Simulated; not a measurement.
# SiH2 (singlet): correlated methods under varied settings at scale of all distances = 0.864, part 2 of 2

Gaussian basis; the settings change from run to run. Earlier steps stand in the parts before.

## 7. CCSD(T)/cc-pVDZ

The input, in.yaml:

```yaml
crystal:
  periodic: [false, false, false]
  atoms:
    - {symbol: Si, position_ang: [0.000000, -0.061756, 0.000000]}
    - {symbol: H, position_ang: [0.000000, 0.860395, -0.941770]}
    - {symbol: H, position_ang: [0.000000, 0.860395, 0.941770]}
basis:
  gaussian: {orbitals: cc-pVDZ}
magnetization: {spin_polarized: false}
hamiltonian: {xc: {name: r2SCAN}}
correlation: {method: ccsd_t, electrons: all}
output: {forces: true}
```

Started as:

```sh
> dft run in.yaml --threads 1 --pin off --events-out ev --progress --plain --max-ram 2393MiB
```

Log:

```text
Functional definition: r2SCAN
  name "r2SCAN"
  cite "Furness, Kaplan, Ning, Perdew & Sun, J. Phys. Chem. Lett. 11, 8208 (2020) doi:10.1021/acs.jpclett.0c02405"
  cite "Furness, Kaplan, Ning, Perdew & Sun, J. Phys. Chem. Lett. 11, 9248 (2020) doi:10.1021/acs.jpclett.0c03077"
  parent r2scan
  parameter k0 = 0.174
  parameter k1 = 0.065
  parameter a1 = 4.9479
  exchange = r2scan_x(k0 = k0, k1 = k1, a1 = a1)
  correlation = r2scan_c
271 factors; integrals over basis functions are off by at most 9.9e-4 eV
mean field evaluation 1: about -7905.2931 eV, gradient 1.1e1 eV
mean field evaluation 2: about -7905.2919 eV, gradient 1.1e1 eV
mean field evaluation 4: about -7905.7836 eV, gradient 7.1e-1 eV
mean field evaluation 8: about -7905.7857 eV, gradient 7.0e-4 eV
mean field -7905.78574076 eV, -290.5322672390 hartree, gradient 3.3e-6 eV, S^2 0.000000; 0 other end points of the search recorded, 0 dependent functions left out; unrestricted orbitals would lower it
mean field evaluation 16: about -7890.9917 eV, gradient 2.9e-1 eV
reference -7890.72234608 eV, -289.9786976948 hartree; 8, 8 occupied and 20, 20 virtual orbitals, 271 factors
second order -2.65969964 eV of doubles, -0.10482610 eV of singles
cycle   1  -3.23693151 eV  change   -4.7e-1 eV  update   5.6e-2
cycle   2  -3.43445983 eV  change   -2.0e-1 eV  update   2.4e-2
cycle   3  -3.44153466 eV  change   -7.1e-3 eV  update   9.3e-3
cycle   4  -3.44476236 eV  change   -3.2e-3 eV  update   3.2e-3
cycle   5  -3.44439031 eV  change    3.7e-4 eV  update   1.0e-3
cycle   6  -3.44452313 eV  change   -1.3e-4 eV  update   3.0e-4
cycle   7  -3.44460020 eV  change   -7.7e-5 eV  update   7.5e-5
cycle   8  -3.44456197 eV  change    3.8e-5 eV  update   1.7e-5
cycle   9  -3.44456401 eV  change   -2.0e-6 eV  update   4.6e-6
perturbative correction -0.06537193 eV, -0.0024023741 hartree
the calculation of the forces begins
Total energy: -7894.23228202 eV, -290.1076854616 hartree
Atom 0 at     0.000000    -0.061756     0.000000 Å, force    -0.000000    -7.096654    -0.000000 eV/Å
Atom 1 at     0.000000     0.860395    -0.941770 Å, force    -0.000000     3.548327    -3.966296 eV/Å
Atom 2 at     0.000000     0.860395     0.941770 Å, force     0.000000     3.548327     3.966296 eV/Å
Dipole moment:     0.000000     0.137871    -0.000000 e Å
```

Run time: 1.7 s. Hardware: 1 thread of Arm Neoverse V1, shared host.

From the report: correlation -3.5099 eV; T1 0.009; largest double amplitude 0.12. The orbitals are Kohn-Sham ones, so correlation energy and T1 don't compare with those on Hartree-Fock orbitals.

## 8. CASSCF(4,4)/cc-pVDZ

in.yaml, as its differences from that of step 7:

```diff
@@ -8,5 +8,2 @@
   gaussian: {orbitals: cc-pVDZ}
-magnetization: {spin_polarized: false}
-hamiltonian: {xc: {name: r2SCAN}}
-correlation: {method: ccsd_t, electrons: all}
-output: {forces: true}
+correlation: {active_space: {window: {electrons: 4, orbitals: 4}, states: [{multiplicity: 1, weights: [0.5, 0.5]}, {multiplicity: 3, weights: [1]}]}}
```

The command is unchanged.

Log:

```text
Functional definition: HF
  name "HF"
  cite "Fock, Z. Phys. 61, 126 (1930) doi:10.1007/BF01340294"
  parent pbe
  exchange = exact_x
  correlation = 0
524 factors; integrals over basis functions are off by at most 1.8e-7 eV
mean field evaluation 1: about -7890.5643 eV, gradient 7.4e0 eV
mean field evaluation 2: about -7890.5659 eV, gradient 7.4e0 eV
mean field evaluation 4: about -7890.8582 eV, gradient 2.9e-1 eV
mean field evaluation 8: about -7890.8585 eV, gradient 1.3e-4 eV
mean field -7890.85849812 eV, -289.9837011900 hartree, gradient 7.3e-7 eV, S^2 0.000000; 0 other end points of the search recorded, 0 dependent functions left out
reference -7890.85849812 eV, -289.9837011900 hartree; 8, 8 occupied and 20, 20 virtual orbitals, 524 factors
state -7891.28627750 eV, -289.9994217922 hartree
state -7888.79659160 eV, -289.9079275230 hartree
state -7890.69540190 eV, -289.9777075143 hartree
Total energy: -7890.36841822 eV, -289.9656910859 hartree
```

Run time: 0.51 s. Hardware: 1 thread of Arm Neoverse V1, shared host.

From the report: 36 determinants; active occupations (of the averaged states) 1.97, 1.24, 0.76, 0.02.

## 9. CCSDT on RHF/def2-SVP

The input, in.yaml:

```yaml
crystal:
  periodic: [false, false, false]
  atoms:
    - {symbol: Si, position_ang: [0.000000, -0.061756, 0.000000]}
    - {symbol: H, position_ang: [0.000000, 0.860395, -0.941770]}
    - {symbol: H, position_ang: [0.000000, 0.860395, 0.941770]}
basis:
  gaussian: {orbitals: def2-SVP}
magnetization: {spin_polarized: false}
correlation: {method: ccsdt, electrons: outside_noble_gas}
accuracy: high
```

The command is unchanged.

Log:

```text
Functional definition: HF
  name "HF"
  cite "Fock, Z. Phys. 61, 126 (1930) doi:10.1007/BF01340294"
  parent pbe
  exchange = exact_x
  correlation = 0
478 factors; integrals over basis functions are off by at most 3.1e-9 eV
mean field evaluation 1: about -7888.0722 eV, gradient 7.5e0 eV
mean field evaluation 2: about -7888.0753 eV, gradient 7.5e0 eV
mean field evaluation 4: about -7888.3668 eV, gradient 3.2e-1 eV
mean field evaluation 8: about -7888.3676 eV, gradient 2.6e-7 eV
mean field evaluation 16: about -7888.3628 eV, gradient 3.2e-1 eV
mean field -7888.36762056 eV, -289.8921631280 hartree, gradient 2.0e-8 eV, S^2 0.000000; 0 other end points of the search recorded, 0 dependent functions left out; unrestricted orbitals would lower it
5 core orbitals not correlated: weight in the atoms' cores, before any rotation towards them, 1.000 or more for the frozen orbitals, at most 0.000 for the correlated occupied ones
reference -7888.36762056 eV, -289.8921631280 hartree; 3, 3 occupied and 20, 20 virtual orbitals, 478 factors
second order -2.37732842 eV of doubles, -0.00000000 eV of singles
cycle   1  -2.88379606 eV  change   -5.1e-1 eV  update   6.2e-2
cycle   2  -3.15957273 eV  change   -2.8e-1 eV  update   2.9e-2
cycle   3  -3.17359042 eV  change   -1.4e-2 eV  update   1.1e-2
cycle   4  -3.17695653 eV  change   -3.4e-3 eV  update   4.8e-3
cycle   5  -3.17632889 eV  change    6.3e-4 eV  update   2.1e-3
cycle   6  -3.17700910 eV  change   -6.8e-4 eV  update   7.4e-4
cycle   7  -3.17731788 eV  change   -3.1e-4 eV  update   2.2e-4
cycle   8  -3.17715574 eV  change    1.6e-4 eV  update   6.4e-5
cycle   9  -3.17713863 eV  change    1.7e-5 eV  update   1.6e-5
cycle  10  -3.17714923 eV  change   -1.1e-5 eV  update   4.5e-6
cycle  11  -3.17714900 eV  change    2.3e-7 eV  update   1.4e-6
cycle  12  -3.17714876 eV  change    2.4e-7 eV  update   5.3e-7
cycle  13  -3.17714848 eV  change    2.8e-7 eV  update   1.5e-7
cycle  14  -3.17714863 eV  change   -1.5e-7 eV  update   4.8e-8
cycle  15  -3.17714863 eV  change   -1.6e-9 eV  update   1.8e-8
cycle  16  -3.17714862 eV  change    1.3e-8 eV  update   2.0e-8
cycle  17  -3.17714861 eV  change    1.1e-8 eV  update   8.2e-9
cycle  18  -3.17714861 eV  change    4.5e-9 eV  update   3.3e-9
cycle  19  -3.17714861 eV  change  -8.9e-11 eV  update  8.9e-10
cycle  20  -3.17714861 eV  change  -4.1e-10 eV  update  2.8e-10
Total energy: -7891.54476917 eV, -290.0089211858 hartree
```

Wall time 0.54 s (1 thread of Arm Neoverse V1, shared host).

From the report: correlation -3.1771 eV; T1 0.013; largest double amplitude 0.14.

## 10. CCSDT on UHF/cc-pVDZ

The input, in.yaml:

```yaml
crystal:
  periodic: [false, false, false]
  atoms:
    - {symbol: Si, position_ang: [0.000000, -0.061756, 0.000000]}
    - {symbol: H, position_ang: [0.000000, 0.860395, -0.941770]}
    - {symbol: H, position_ang: [0.000000, 0.860395, 0.941770]}
basis:
  gaussian: {orbitals: cc-pVDZ}
magnetization: {spin_polarized: true, initial_magnetization: 0}
correlation: {method: ccsdt, electrons: outside_noble_gas, diis_vectors: 2}
output: {forces: true}
```

Same command.

Log:

```text
Functional definition: HF
  name "HF"
  cite "Fock, Z. Phys. 61, 126 (1930) doi:10.1007/BF01340294"
  parent pbe
  exchange = exact_x
  correlation = 0
524 factors; integrals over basis functions are off by at most 1.8e-7 eV
mean field evaluation 1: about -7890.5643 eV, gradient 5.2e0 eV
mean field evaluation 2: about -7890.5659 eV, gradient 5.2e0 eV
mean field evaluation 4: about -7890.8579 eV, gradient 2.1e-1 eV
mean field evaluation 8: about -7890.8585 eV, gradient 8.8e-5 eV
mean field evaluation 16: about -7890.9936 eV, gradient 6.3e-3 eV
mean field evaluation 32: about -7890.8585 eV, gradient 2.4e-6 eV
mean field evaluation 64: about -7885.4549 eV, gradient 1.1e1 eV
mean field evaluation 96: about -7889.5410 eV, gradient 2.0e-4 eV
mean field -7890.99355091 eV, -289.9886642885 hartree, gradient 1.1e-6 eV, S^2 0.452781; 4 other end points of the search recorded, 0 dependent functions left out
determinant -7890.99355091 eV, -289.9886642885 hartree, with singles and doubles -7893.99032276 eV, -290.0987936226 hartree
determinant -7889.54097945 eV, -289.9352832720 hartree, with singles and doubles -7892.59262414 eV, -290.0474291458 hartree
determinant -7890.85849812 eV, -289.9837011900 hartree, with singles and doubles -7894.01017314 eV, -290.0995231105 hartree
determinant -7890.99355091 eV, -289.9886642885 hartree, with singles and doubles -7893.99941831 eV, -290.0991278779 hartree
determinant -7890.85849812 eV, -289.9837011900 hartree, with singles and doubles -7894.01036924 eV, -290.0995303173 hartree
5 core orbitals not correlated: weight in the atoms' cores, before any rotation towards them, 1.000 or more for the frozen orbitals, at most 0.000 for the correlated occupied ones
reference -7890.85849812 eV, -289.9837011900 hartree; 3, 3 occupied and 20, 20 virtual orbitals, 524 factors
second order -2.39901443 eV of doubles, -0.00000000 eV of singles
cycle   1  -2.92136149 eV  change   -5.2e-1 eV  update   6.3e-2
cycle   2  -3.19965678 eV  change   -2.8e-1 eV  update   3.0e-2
cycle   3  -3.21673538 eV  change   -1.7e-2 eV  update   1.1e-2
cycle   4  -3.22298374 eV  change   -6.2e-3 eV  update   5.1e-3
cycle   5  -3.22198094 eV  change    1.0e-3 eV  update   2.2e-3
cycle   6  -3.22202536 eV  change   -4.4e-5 eV  update   1.1e-3
cycle   7  -3.22161791 eV  change    4.1e-4 eV  update   4.8e-4
cycle   8  -3.22158061 eV  change    3.7e-5 eV  update   2.2e-4
cycle   9  -3.22145005 eV  change    1.3e-4 eV  update   1.1e-4
cycle  10  -3.22139056 eV  change    5.9e-5 eV  update   5.7e-5
cycle  11  -3.22133797 eV  change    5.3e-5 eV  update   3.1e-5
cycle  12  -3.22131163 eV  change    2.6e-5 eV  update   1.9e-5
cycle  13  -3.22129697 eV  change    1.5e-5 eV  update   1.1e-5
cycle  14  -3.22129978 eV  change   -2.8e-6 eV  update   5.1e-6
cycle  15  -3.22130188 eV  change   -2.1e-6 eV  update   2.4e-6
cycle  16  -3.22130371 eV  change   -1.8e-6 eV  update   9.5e-7
cycle  17  -3.22130440 eV  change   -6.9e-7 eV  update   5.5e-7
cycle  18  -3.22130507 eV  change   -6.7e-7 eV  update   3.6e-7
cycle  19  -3.22130545 eV  change   -3.8e-7 eV  update   2.1e-7
the calculation of the forces begins
Total energy: -7894.07980357 eV, -290.1020819817 hartree
Atom 0 at     0.000000    -0.061756     0.000000 Å, force     0.000000    -7.069204     0.000000 eV/Å
Atom 1 at     0.000000     0.860395    -0.941770 Å, force     0.000000     3.534602    -3.963389 eV/Å
Atom 2 at     0.000000     0.860395     0.941770 Å, force    -0.000000     3.534602     3.963389 eV/Å
Dipole moment:     0.000000     0.138170    -0.000000 e Å
```

Wall time 4.2 s (1 thread of Arm Neoverse V1, shared host).

From the report: ⟨S²⟩ of the determinant 0.000 (pure singlet: 0.00); correlation -3.2213 eV; T1 0.013; largest double amplitude 0.13.

## 11. The runs in one table

Where basis and cores are those of an earlier FCI/cc-pVDZ run (-7894.0828 eV), and the state is the same kind, the miss against it is given.

| level | correlated | functions | energy (eV) | from FCI (meV) | time |
| --- | --- | --- | --- | --- | --- |
| CISD/def2-mTZVP | valence | 28 | -7893.2499 |  | 0.48 s |
| BCCD(T) on UHF/cc-pVDZ | valence | 28 | -7894.0648 | 17.9 | 0.81 s |
| CCSD on RHF/cc-pVTZ | all | 62 | -7896.5220 |  | 0.57 s |
| HF/aug-cc-pVDZ |  | 45 | -7890.8847 |  | 0.12 s |
| CCSD(T) on UHF/def2-SVPD | valence | 40 | -7891.7459 |  | 1.3 s |
| CCSD(T)/cc-pVDZ (on r2SCAN orbitals) | all | 28 | -7894.2323 |  | 1.7 s |
| CASSCF(4,4)/cc-pVDZ (mean of several states) |  | 28 | -7890.3684 |  | 0.51 s |
| CCSDT on RHF/def2-SVP | outside noble gas | 28 | -7891.5448 |  | 0.54 s |
| CCSDT on UHF/cc-pVDZ | outside noble gas | 28 | -7894.0798 | 3.0 | 4.2 s |

## 12. Results

The summary covers parts 1 to 2.

| quantity | value |
| --- | --- |
| runs | 9 |
| quickest | HF/aug-cc-pVDZ, 0.12 s |
| slowest | CCSDT on UHF/cc-pVDZ, 4.2 s |

**Reading.** Total energies in different bases, with other cores or another treatment of relativity can't be set against each other. CCSDT on UHF/cc-pVDZ took 35 times as long as HF/aug-cc-pVDZ; the jobs differ in more than the method. Among the correlated runs with a miss given, it spans +3 to +18 meV.
